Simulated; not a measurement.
**Question.** CuCl (zinc blende, F-43m) is relaxed with PBEsol in a plane-wave PAW code. What lattice parameters of the conventional cell result?

**Answer.** a = 5.290 Å.

**Question.** Is it a metal or does it have a gap at this level?

**Answer.** A gap of 0.55 eV, direct.

Measured, for comparison: gap (eV) 3.39 [0 K or low temperature; 2 K; as given in arXiv:1206.3780] against 0.55; a (Å) 5.409 [0 K or low temperature; extrapolated to low temperature; as given in arXiv:1206.3780] against 5.290. The calculation is for a static lattice.

The PBEsol relaxation kept the symmetry of its start. The run is not spin-polarised.

Potentials: the later of the program's two PAW sets.
